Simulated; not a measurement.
Mg: computed property card

Mg:
```
Mg
1.0
    3.18929     0.00000     0.00000
   -1.59465     2.76201     0.00000
    0.00000     0.00000     5.10859
Mg
2
Direct
  0.33333   0.66667   0.75000
  0.66667   0.33333   0.25000
```

Space group P6_3/mmc (No. 194), hcp (Mg type); conventional cell a = b = 3.1893 Å, c = 5.1086 Å, α = β = 90.00°, γ = 120.00°.

Method: plane-wave PAW PBEsol. Structure relaxed to zero pressure with the same functional. Other levels are named where they apply.

### Cell and energy

* **Volume per atom**: 22.50 Å³
* **Density**: 1.79 g/cm³

### Electronic structure

- Electronic character: metallic (no gap)
- Density of states at the Fermi level: 0.40 states/eV per atom (mean over ±0.08 eV)

### Mechanics

- Bulk modulus (Birch–Murnaghan fit): 37.2 GPa
- Pressure derivative B′: 4.0
- Elastic constants (relaxed ions, GPa): C11 = 63.4, C12 = 26.2, C13 = 21.6, C33 = 72.0, C44 = 19.4
- Mechanical stability: stable (all eigenvalues of C positive)
- Hill bulk and shear moduli: 37.5 and 20.0 GPa
- Young's modulus: 50.9 GPa
- Poisson's ratio: 0.27
- Debye temperature from the elastic constants: 392 K

Measured values beside these (the calculation is for a static lattice, so differences also hold thermal and zero-point effects unless the basis says static lattice):

```tsv
quantity	measured	PBEsol	basis and source
V (Å³/atom)	22.65	22.50	static lattice; 0 K; as given in K. Lejaeghere, V. Van Speybroeck, G. Van Oost et al., Critical reviews in solid state and materials sciences (2013), arXiv:1204.2733
B₀ (GPa)	38.6	37.2	static lattice; 0 K; as given in K. Lejaeghere, V. Van Speybroeck, G. Van Oost et al., Critical reviews in solid state and materials sciences (2013), arXiv:1204.2733
C11 (GPa)	63.5	63.4	0 K or low temperature; 0 K; extrapolated to 0 K; zero-point effects included; as given in arXiv:2305.03577
C12 (GPa)	25.9	26.2	0 K or low temperature; 0 K; extrapolated to 0 K; zero-point effects included; as given in arXiv:2305.03577
C13 (GPa)	21.7	21.6	0 K or low temperature; 0 K; extrapolated to 0 K; zero-point effects included; as given in arXiv:2305.03577
C33 (GPa)	66.5	72.0	0 K or low temperature; 0 K; extrapolated to 0 K; zero-point effects included; as given in arXiv:2305.03577
C44 (GPa)	18.4	19.4	0 K or low temperature; 0 K; extrapolated to 0 K; zero-point effects included; as given in arXiv:2305.03577
```

The cell was relaxed with PBEsol under the symmetry of its start. As this level gives no gap, shear constants depend on the k-mesh and smearing (Fermi–Dirac, 0.1 eV here). Axis ratios of metals converge slowly with the k-mesh, so a and c are less sure than the volume. On the denser mesh and wider smearing of the elastic run this cell carries a stress of 0.5 GPa.

Potentials: the later of the program's two PAW sets.
